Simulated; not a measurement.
**Al₂H (quartet): from Hartree-Fock to the top rungs at distance Al1–H3 = 1.583 Å, 6-31G**

Aim: climb from Hartree-Fock through coupled cluster and multireference methods for Al₂H (quartet) at one geometry and basis, and see what each rung misses.

Computed with an electronic-structure code, Gaussian basis. Level: 6-31G, core rule «outside noble gas», up to 10 orbitals frozen.

To be run: UHF; CCSD(T) on ROHF; CCSD(T) on UHF; BCCD(T) on ROHF; CISD; CCSDT(Q) on ROHF; CCSDT(Q) on UHF; CISDTQ; CCSDTQ on ROHF; CCSDTQ on UHF; CASSCF and MRCISD+Q, 5 electrons in 5 orbitals; CASSCF and NEVPT2, 5 electrons in 5 orbitals; CASSCF and MRCISD+Q, 7 electrons in 9 orbitals; CASSCF and MRCISD+Q(relaxed), 7 electrons in 9 orbitals; CASSCF and NEVPT2, 7 electrons in 9 orbitals; Full CI.

19 further runs of the same task are left out: 17 that didn't finish, 2 set aside as unsound or not needed.

## Step 1: What is computed

The geometry derives from a PBE0/def2-TZVP stationary point (not a proven minimum). One bond is set to the value named and the two fragments are kept rigid.

3 atoms, charge 0, spin multiplicity 4.

Atoms are counted from 1 here; the program's logs count them from 0.

Bond lengths: Al1–Al2 2.360 Å, Al1–H3 1.583 Å. Angles: Al2–Al1–H3 180.0°.

In the tables R marks a restricted open-shell determinant and U an unrestricted one; 'pair' is the active space of 5 electrons in 5 orbitals; 'valence' is the active space of 7 electrons in 9 orbitals; energies count from the table's Hartree-Fock row.

## Step 2: UHF

in.yaml

```yaml
crystal:
  periodic: [false, false, false]
  atoms:
    - {symbol: Al, position_ang: [0.000000, 0.000000, 0.259056]}
    - {symbol: Al, position_ang: [0.000000, 0.000000, -2.101360]}
    - {symbol: H, position_ang: [0.000000, 0.000000, 1.842303]}
basis:
  gaussian: {orbitals: 6-31G}
magnetization: {spin_polarized: true, initial_magnetization: 3}
hamiltonian: {xc: hf}
output: {orbitals: {seedname: orbitals}}
```

The run is started by

```console
> dft run in.yaml --threads 1 --pin off --events-out ev --progress --plain --max-ram 2393MiB
```

What it wrote:

```text
Functional definition: HF
  name "HF"
  cite "Fock, Z. Phys. 61, 126 (1930) doi:10.1007/BF01340294"
  parent pbe
  exchange = exact_x
  correlation = 0
308 factors; integrals over basis functions are off by at most 1.4e-4 eV
mean field evaluation 1: about -13177.1525 eV, gradient 5.2e0 eV
mean field evaluation 2: about -13177.1713 eV, gradient 5.3e0 eV
mean field evaluation 4: about -13178.0202 eV, gradient 1.4e0 eV
mean field evaluation 8: about -13178.1457 eV, gradient 2.1e-1 eV
mean field evaluation 16: about -13173.8049 eV, gradient 6.3e0 eV
mean field evaluation 32: about -13177.7739 eV, gradient 2.6e0 eV
mean field -13178.14943026 eV, -484.2880590916 hartree, gradient 2.7e-5 eV, S^2 3.761427; 0 other end points of the search recorded, 0 dependent functions left out
reference -13178.14943026 eV, -484.2880590916 hartree; 15, 12 occupied and 13, 16 virtual orbitals, 308 factors
Total energy: -13178.14943026 eV, -484.2880590916 hartree
```

Run time: 1.1 s. Hardware: 1 thread of Intel Xeon at 2.50GHz, shared host.

From the report: ⟨S²⟩ of the determinant 3.761 (pure quartet: 3.75).

## Step 3: CCSD(T) on ROHF

Changes to in.yaml since step 2:

```diff
@@ -8,4 +8,3 @@
   gaussian: {orbitals: 6-31G}
-magnetization: {spin_polarized: true, initial_magnetization: 3}
-hamiltonian: {xc: hf}
-output: {orbitals: {seedname: orbitals}}
+magnetization: {spin_polarized: false, initial_magnetization: 3}
+correlation: {method: ccsd_t, electrons: outside_noble_gas}
```

Launched as before.

What it wrote, cut to the lines that bear on the results:

```text
Functional definition: HF
  name "HF"
  cite "Fock, Z. Phys. 61, 126 (1930) doi:10.1007/BF01340294"
  parent pbe
[...]
308 factors; integrals over basis functions are off by at most 1.4e-4 eV
[...]
mean field -13178.09912300 eV, -484.2862103338 hartree, gradient 2.7e-6 eV, S^2 3.750000; 5 other end points of the search recorded, 0 dependent functions left out
[...]
determinant -13178.09912300 eV, -484.2862103338 hartree, with singles and doubles -13179.99531447 eV, -484.3558940852 hartree
determinant -13176.14168618 eV, -484.2142758573 hartree, with singles and doubles -13177.64531192 eV, -484.2695330843 hartree
determinant -13175.19723662 eV, -484.1795679763 hartree, with singles and doubles -13177.41817302 eV, -484.2611858836 hartree
determinant -13174.62896142 eV, -484.1586842478 hartree, with singles and doubles -13176.51686143 eV, -484.2280632936 hartree
10 core orbitals not correlated: weight in the atoms' cores, before any rotation towards them, 1.000 or more for the frozen orbitals, at most 0.000 for the correlated occupied ones
reference -13178.09912300 eV, -484.2862103338 hartree; 5, 2 occupied and 13, 16 virtual orbitals, 308 factors
second order -1.29425210 eV of doubles, -0.02384860 eV of singles
cycle   1  -1.89612590 eV  change    6.6e-5 eV  update   6.7e-4
[...]
cycle   8  -1.89606561 eV  change    3.2e-7 eV  update   1.7e-6
perturbative correction -0.05005789 eV, -0.0018395934 hartree
Total energy: -13180.04524650 eV, -484.3577290532 hartree
```

Run time: 3.6 s. Hardware: 1 thread of Intel Xeon at 2.50GHz, shared host.

From the report: correlation -1.9461 eV; T1 0.040; largest double amplitude 0.10.

## Step 4: CCSD(T) on UHF

Changes to in.yaml since step 3:

```diff
@@ -8,3 +8,3 @@
   gaussian: {orbitals: 6-31G}
-magnetization: {spin_polarized: false, initial_magnetization: 3}
+magnetization: {spin_polarized: true, initial_magnetization: 3}
 correlation: {method: ccsd_t, electrons: outside_noble_gas}
```

Launched as before.

What it wrote, cut to the lines that bear on the results:

```text
Functional definition: HF
  name "HF"
  cite "Fock, Z. Phys. 61, 126 (1930) doi:10.1007/BF01340294"
  parent pbe
[...]
308 factors; integrals over basis functions are off by at most 1.4e-4 eV
[...]
mean field -13178.14943026 eV, -484.2880590916 hartree, gradient 2.9e-6 eV, S^2 3.761427; 5 other end points of the search recorded, 0 dependent functions left out
determinant -13178.14943026 eV, -484.2880590916 hartree, with singles and doubles -13179.99727011 eV, -484.3559659535 hartree
determinant -13176.21616941 eV, -484.2170130658 hartree, with singles and doubles -13177.64629619 eV, -484.2695692555 hartree
determinant -13175.24739299 eV, -484.1814111888 hartree, with singles and doubles -13177.42439199 eV, -484.2614144267 hartree
determinant -13174.69816170 eV, -484.1612273115 hartree, with singles and doubles -13176.52109102 eV, -484.2282187283 hartree
10 core orbitals not correlated: weight in the atoms' cores, before any rotation towards them, 1.000 or more for the frozen orbitals, at most 0.000 for the correlated occupied ones
reference -13178.14943026 eV, -484.2880590916 hartree; 5, 2 occupied and 13, 16 virtual orbitals, 308 factors
second order -1.27740192 eV of doubles, -0.00000000 eV of singles
cycle   1  -1.84770728 eV  change    1.3e-4 eV  update   7.3e-4
[...]
cycle   8  -1.84765272 eV  change    1.5e-6 eV  update   1.5e-6
perturbative correction -0.04873358 eV, -0.0017909259 hartree
Total energy: -13180.04581655 eV, -484.3577500025 hartree
```

It took 3.1 s on 1 thread of Intel Xeon at 2.50GHz, shared host.

From the report: ⟨S²⟩ of the determinant 3.761 (pure quartet: 3.75); correlation -1.8964 eV; T1 0.030; largest double amplitude 0.10.

## Step 5: BCCD(T) on ROHF

Changes to in.yaml since step 4:

```diff
@@ -8,3 +8,3 @@
   gaussian: {orbitals: 6-31G}
-magnetization: {spin_polarized: true, initial_magnetization: 3}
-correlation: {method: ccsd_t, electrons: outside_noble_gas}
+magnetization: {spin_polarized: false, initial_magnetization: 3}
+correlation: {method: bccd_t, electrons: outside_noble_gas}
```

Same command.

What it wrote, cut to the lines that bear on the results:

```text
Functional definition: HF
  name "HF"
  cite "Fock, Z. Phys. 61, 126 (1930) doi:10.1007/BF01340294"
  parent pbe
[...]
308 factors; integrals over basis functions are off by at most 1.4e-4 eV
[...]
mean field -13178.09912300 eV, -484.2862103338 hartree, gradient 2.7e-6 eV, S^2 3.750000; 5 other end points of the search recorded, 0 dependent functions left out
[...]
determinant -13178.09912300 eV, -484.2862103338 hartree, with singles and doubles -13179.99531447 eV, -484.3558940852 hartree
determinant -13176.14168618 eV, -484.2142758573 hartree, with singles and doubles -13177.64531192 eV, -484.2695330843 hartree
determinant -13175.19723662 eV, -484.1795679763 hartree, with singles and doubles -13177.41817302 eV, -484.2611858836 hartree
determinant -13174.62896142 eV, -484.1586842478 hartree, with singles and doubles -13176.51686143 eV, -484.2280632936 hartree
10 core orbitals not correlated: weight in the atoms' cores, before any rotation towards them, 1.000 or more for the frozen orbitals, at most 0.000 for the correlated occupied ones
reference -13178.09912300 eV, -484.2862103338 hartree; 5, 2 occupied and 13, 16 virtual orbitals, 308 factors
second order -1.29425210 eV of doubles, -0.02384860 eV of singles
cycle   1  -1.90103902 eV  change   -4.8e-3 eV  update   9.7e-3
[...]
cycle   9  -1.89545841 eV  change   -1.2e-6 eV  update   6.9e-6
perturbative correction -0.05055433 eV, -0.0018578374 hartree
Total energy: -13180.04513574 eV, -484.3577249831 hartree
```

Run time: 3.5 s. Hardware: 1 thread of Intel Xeon at 2.50GHz, shared host.

From the report: correlation -1.9460 eV; largest double amplitude 0.10.

## Step 6: CISD

Changes to in.yaml since step 5:

```diff
@@ -9,2 +9,2 @@
 magnetization: {spin_polarized: false, initial_magnetization: 3}
-correlation: {method: bccd_t, electrons: outside_noble_gas}
+correlation: {active_space: {ras: {orbitals: [2, 3, 13], electrons: 7, max_holes: 2, max_particles: 2}, fixed_orbitals: true}}
```

Launched as before.

What it wrote:

```text
Functional definition: HF
  name "HF"
  cite "Fock, Z. Phys. 61, 126 (1930) doi:10.1007/BF01340294"
  parent pbe
  exchange = exact_x
  correlation = 0
308 factors; integrals over basis functions are off by at most 1.4e-4 eV
mean field evaluation 1: about -13177.1543 eV, gradient 5.6e0 eV
mean field evaluation 2: about -13177.1653 eV, gradient 5.7e0 eV
mean field evaluation 4: about -13177.9802 eV, gradient 1.3e0 eV
mean field evaluation 8: about -13178.0957 eV, gradient 2.8e-1 eV
mean field evaluation 16: about -13177.9504 eV, gradient 1.0e0 eV
mean field -13178.09912300 eV, -484.2862103338 hartree, gradient 2.7e-6 eV, S^2 3.750000; 2 other end points of the search recorded, 0 dependent functions left out
reference -13178.09912300 eV, -484.2862103338 hartree; 15, 12 occupied and 13, 16 virtual orbitals, 308 factors
state -13179.93135878 eV, -484.3535437570 hartree
Total energy: -13179.93135878 eV, -484.3535437570 hartree
```

It took 3.5 s on 1 thread of Intel Xeon at 2.50GHz, shared host.

From the report: 2,664 determinants.

## Step 7: CCSDT(Q) on ROHF

Changes to in.yaml since step 6:

```diff
@@ -9,2 +9,2 @@
 magnetization: {spin_polarized: false, initial_magnetization: 3}
-correlation: {active_space: {ras: {orbitals: [2, 3, 13], electrons: 7, max_holes: 2, max_particles: 2}, fixed_orbitals: true}}
+correlation: {method: ccsdt_q, electrons: outside_noble_gas}
```

Same command.

What it wrote, cut to the lines that bear on the results:

```text
Functional definition: HF
  name "HF"
  cite "Fock, Z. Phys. 61, 126 (1930) doi:10.1007/BF01340294"
  parent pbe
[...]
538 factors; integrals over basis functions are off by at most 1.0e-7 eV
[...]
mean field -13178.09924060 eV, -484.2862146557 hartree, gradient 3.2e-6 eV, S^2 3.750000; 5 other end points of the search recorded, 0 dependent functions left out
determinant -13178.09924060 eV, -484.2862146557 hartree, with singles and doubles -13179.99541782 eV, -484.3558978830 hartree
determinant -13176.14177516 eV, -484.2142791274 hartree, with singles and doubles -13177.64539494 eV, -484.2695361352 hartree
determinant -13175.19730425 eV, -484.1795704617 hartree, with singles and doubles -13177.41825015 eV, -484.2611887183 hartree
determinant -13174.62903407 eV, -484.1586869176 hartree, with singles and doubles -13176.51694035 eV, -484.2280661939 hartree
10 core orbitals not correlated: weight in the atoms' cores, before any rotation towards them, 1.000 or more for the frozen orbitals, at most 0.000 for the correlated occupied ones
reference -13178.09924060 eV, -484.2862146557 hartree; 5, 2 occupied and 13, 16 virtual orbitals, 538 factors
second order -1.29424812 eV of doubles, -0.02384638 eV of singles
cycle   1  -1.65965961 eV  change   -3.4e-1 eV  update   7.4e-2
[...]
cycle  16  -1.96792166 eV  change    2.6e-8 eV  update   3.6e-7
perturbative correction -0.00538333 eV, -0.0001978336 hartree
Total energy: -13180.07254559 eV, -484.3587322764 hartree
```

Wall time 8 s (1 thread of Intel Xeon at 2.50GHz, shared host).

From the report: correlation -1.9733 eV; T1 0.042; largest double amplitude 0.10.

## Step 8: CCSDT(Q) on UHF

Changes to in.yaml since step 7:

```diff
@@ -8,3 +8,3 @@
   gaussian: {orbitals: 6-31G}
-magnetization: {spin_polarized: false, initial_magnetization: 3}
+magnetization: {spin_polarized: true, initial_magnetization: 3}
 correlation: {method: ccsdt_q, electrons: outside_noble_gas}
```

Same command.

What it wrote, cut to the lines that bear on the results:

```text
Functional definition: HF
  name "HF"
  cite "Fock, Z. Phys. 61, 126 (1930) doi:10.1007/BF01340294"
  parent pbe
[...]
538 factors; integrals over basis functions are off by at most 1.0e-7 eV
[...]
mean field -13178.14954378 eV, -484.2880632632 hartree, gradient 3.2e-6 eV, S^2 3.761426; 5 other end points of the search recorded, 0 dependent functions left out
determinant -13178.14954378 eV, -484.2880632632 hartree, with singles and doubles -13179.99737339 eV, -484.3559697490 hartree
determinant -13176.21625747 eV, -484.2170163020 hartree, with singles and doubles -13177.64647353 eV, -484.2695757725 hartree
determinant -13175.24745893 eV, -484.1814136123 hartree, with singles and doubles -13177.42446819 eV, -484.2614172268 hartree
determinant -13174.69823564 eV, -484.1612300286 hartree, with singles and doubles -13176.52117015 eV, -484.2282216363 hartree
10 core orbitals not correlated: weight in the atoms' cores, before any rotation towards them, 1.000 or more for the frozen orbitals, at most 0.000 for the correlated occupied ones
reference -13178.14954378 eV, -484.2880632632 hartree; 5, 2 occupied and 13, 16 virtual orbitals, 538 factors
second order -1.27739942 eV of doubles, -0.00000000 eV of singles
cycle   1  -1.61929844 eV  change   -3.4e-1 eV  update   7.3e-2
[...]
cycle  16  -1.91790622 eV  change   -3.1e-8 eV  update   3.5e-7
perturbative correction -0.00522802 eV, -0.0001921260 hartree
Total energy: -13180.07267801 eV, -484.3587371428 hartree
```

It took 8.5 s on 1 thread of Intel Xeon at 2.50GHz, shared host.

From the report: ⟨S²⟩ of the determinant 3.761 (pure quartet: 3.75); correlation -1.9231 eV; T1 0.032; largest double amplitude 0.10.

## Step 9: CISDTQ

Changes to in.yaml since step 8:

```diff
@@ -8,3 +8,3 @@
   gaussian: {orbitals: 6-31G}
-magnetization: {spin_polarized: true, initial_magnetization: 3}
-correlation: {method: ccsdt_q, electrons: outside_noble_gas}
+magnetization: {spin_polarized: false, initial_magnetization: 3}
+correlation: {active_space: {ras: {orbitals: [2, 3, 13], electrons: 7, max_holes: 4, max_particles: 4}, fixed_orbitals: true}}
```

The command is unchanged.

What it wrote:

```text
Functional definition: HF
  name "HF"
  cite "Fock, Z. Phys. 61, 126 (1930) doi:10.1007/BF01340294"
  parent pbe
  exchange = exact_x
  correlation = 0
308 factors; integrals over basis functions are off by at most 1.4e-4 eV
mean field evaluation 1: about -13177.1543 eV, gradient 5.6e0 eV
mean field evaluation 2: about -13177.1653 eV, gradient 5.7e0 eV
mean field evaluation 4: about -13177.9802 eV, gradient 1.3e0 eV
mean field evaluation 8: about -13178.0957 eV, gradient 2.8e-1 eV
mean field evaluation 16: about -13177.9504 eV, gradient 1.0e0 eV
mean field -13178.09912300 eV, -484.2862103338 hartree, gradient 2.7e-6 eV, S^2 3.750000; 2 other end points of the search recorded, 0 dependent functions left out
reference -13178.09912300 eV, -484.2862103338 hartree; 15, 12 occupied and 13, 16 virtual orbitals, 308 factors
state -13180.07279086 eV, -484.3587412898 hartree
Total energy: -13180.07279086 eV, -484.3587412898 hartree
```

Run time: 20 s. Hardware: 1 thread of Intel Xeon at 2.50GHz, shared host.

From the report: 95,829 determinants.

## Step 10: CCSDTQ on ROHF

Changes to in.yaml since step 9:

```diff
@@ -9,2 +9,2 @@
 magnetization: {spin_polarized: false, initial_magnetization: 3}
-correlation: {active_space: {ras: {orbitals: [2, 3, 13], electrons: 7, max_holes: 4, max_particles: 4}, fixed_orbitals: true}}
+correlation: {method: ccsdtq, electrons: outside_noble_gas}
```

Same command.

What it wrote, cut to the lines that bear on the results:

```text
Functional definition: HF
  name "HF"
  cite "Fock, Z. Phys. 61, 126 (1930) doi:10.1007/BF01340294"
  parent pbe
[...]
538 factors; integrals over basis functions are off by at most 1.0e-7 eV
[...]
mean field -13178.09924060 eV, -484.2862146557 hartree, gradient 3.2e-6 eV, S^2 3.750000; 5 other end points of the search recorded, 0 dependent functions left out
determinant -13178.09924060 eV, -484.2862146557 hartree, with singles and doubles -13179.99541782 eV, -484.3558978830 hartree
determinant -13176.14177516 eV, -484.2142791274 hartree, with singles and doubles -13177.64539494 eV, -484.2695361352 hartree
determinant -13175.19730425 eV, -484.1795704617 hartree, with singles and doubles -13177.41825015 eV, -484.2611887183 hartree
determinant -13174.62903407 eV, -484.1586869176 hartree, with singles and doubles -13176.51694035 eV, -484.2280661939 hartree
10 core orbitals not correlated: weight in the atoms' cores, before any rotation towards them, 1.000 or more for the frozen orbitals, at most 0.000 for the correlated occupied ones
reference -13178.09924060 eV, -484.2862146557 hartree; 5, 2 occupied and 13, 16 virtual orbitals, 538 factors
second order -1.29424812 eV of doubles, -0.02384638 eV of singles
cycle   1  -1.65965961 eV  change   -3.4e-1 eV  update   7.4e-2
[...]
cycle  16  -1.97568665 eV  change    6.5e-7 eV  update   7.7e-7
Total energy: -13180.07492725 eV, -484.3588198007 hartree
```

Run time: 42 s. Hardware: 1 thread of Intel Xeon at 2.50GHz, shared host.

From the report: correlation -1.9757 eV; T1 0.042; largest double amplitude 0.10.

## Step 11: CCSDTQ on UHF

Changes to in.yaml since step 10:

```diff
@@ -8,3 +8,3 @@
   gaussian: {orbitals: 6-31G}
-magnetization: {spin_polarized: false, initial_magnetization: 3}
+magnetization: {spin_polarized: true, initial_magnetization: 3}
 correlation: {method: ccsdtq, electrons: outside_noble_gas}
```

Launched as before.

What it wrote, cut to the lines that bear on the results:

```text
Functional definition: HF
  name "HF"
  cite "Fock, Z. Phys. 61, 126 (1930) doi:10.1007/BF01340294"
  parent pbe
[...]
538 factors; integrals over basis functions are off by at most 1.0e-7 eV
[...]
mean field -13178.14954378 eV, -484.2880632632 hartree, gradient 3.2e-6 eV, S^2 3.761426; 5 other end points of the search recorded, 0 dependent functions left out
determinant -13178.14954378 eV, -484.2880632632 hartree, with singles and doubles -13179.99737339 eV, -484.3559697490 hartree
determinant -13176.21625747 eV, -484.2170163020 hartree, with singles and doubles -13177.64647353 eV, -484.2695757725 hartree
determinant -13175.24745893 eV, -484.1814136123 hartree, with singles and doubles -13177.42446819 eV, -484.2614172268 hartree
determinant -13174.69823564 eV, -484.1612300286 hartree, with singles and doubles -13176.52117015 eV, -484.2282216363 hartree
10 core orbitals not correlated: weight in the atoms' cores, before any rotation towards them, 1.000 or more for the frozen orbitals, at most 0.000 for the correlated occupied ones
reference -13178.14954378 eV, -484.2880632632 hartree; 5, 2 occupied and 13, 16 virtual orbitals, 538 factors
second order -1.27739942 eV of doubles, -0.00000000 eV of singles
cycle   1  -1.61929844 eV  change   -3.4e-1 eV  update   7.3e-2
[...]
cycle  16  -1.92556934 eV  change    4.5e-7 eV  update   7.4e-7
Total energy: -13180.07511312 eV, -484.3588266312 hartree
```

Run time: 42 s. Hardware: 1 thread of Intel Xeon at 2.50GHz, shared host.

From the report: ⟨S²⟩ of the determinant 3.761 (pure quartet: 3.75); correlation -1.9256 eV; T1 0.032; largest double amplitude 0.10.

## Step 12: CASSCF and MRCISD+Q, 5 electrons in 5 orbitals

Changes to in.yaml since step 11:

```diff
@@ -8,3 +8,3 @@
   gaussian: {orbitals: 6-31G}
-magnetization: {spin_polarized: true, initial_magnetization: 3}
-correlation: {method: ccsdtq, electrons: outside_noble_gas}
+magnetization: {spin_polarized: false, initial_magnetization: 3}
+correlation: {method: fic_mrcisd_q, electrons: outside_noble_gas, active_space: {window: {electrons: 5, orbitals: 5}}}
```

The command is unchanged.

What it wrote, cut to the lines that bear on the results:

```text
Functional definition: HF
  name "HF"
  cite "Fock, Z. Phys. 61, 126 (1930) doi:10.1007/BF01340294"
  parent pbe
[...]
308 factors; integrals over basis functions are off by at most 1.4e-4 eV
[...]
mean field -13178.09912300 eV, -484.2862103338 hartree, gradient 2.7e-6 eV, S^2 3.750000; 2 other end points of the search recorded, 0 dependent functions left out
reference -13178.09912300 eV, -484.2862103338 hartree; 15, 12 occupied and 13, 16 virtual orbitals, 308 factors
state -13178.53843640 eV, -484.3023548035 hartree
contracted CI cycle   1: correlation 0.00000000 eV, 0.0000000000 hartree, residual 5.67e0 eV
contracted CI cycle   2: correlation -1.30673695 eV, -0.0480216973 hartree, residual 1.36e0 eV
contracted CI cycle   3: correlation -1.39064056 eV, -0.0511050981 hartree, residual 5.57e-1 eV
[...]
contracted CI cycle   3: correlation -1.58464214 eV, -0.0582345245 hartree, residual 4.64e-1 eV
contracted CI cycle   4: correlation -1.59310764 eV, -0.0585456260 hartree, residual 1.59e-1 eV
contracted CI cycle   5: correlation -1.59414620 eV, -0.0585837923 hartree, residual 6.83e-2 eV
contracted CI cycle   6: correlation -1.59434919 eV, -0.0585912520 hartree, residual 2.59e-2 eV
contracted CI cycle   7: correlation -1.59437975 eV, -0.0585923751 hartree, residual 1.08e-2 eV
contracted CI cycle   8: correlation -1.59438431 eV, -0.0585925427 hartree, residual 4.10e-3 eV
contracted CI cycle   9: correlation -1.59438500 eV, -0.0585925681 hartree, residual 1.52e-3 eV
contracted CI cycle  10: correlation -1.59438510 eV, -0.0585925719 hartree, residual 6.33e-4 eV
state -13178.33096315 eV, -484.2947303024 hartree; corrected -13180.04936378 eV, -484.3578803606 hartree
state -13178.53843640 eV, -484.3023548035 hartree; corrected -13180.06170674 eV, -484.3583339561 hartree
Total energy: -13180.06170674 eV, -484.3583339561 hartree
```

Run time: 8.6 s. Hardware: 1 thread of Intel Xeon at 2.50GHz, shared host.

From the report: 11 determinants; active occupations 1.97, 1.00, 1.00, 1.00, 0.03.

[end of part 1 of 2]
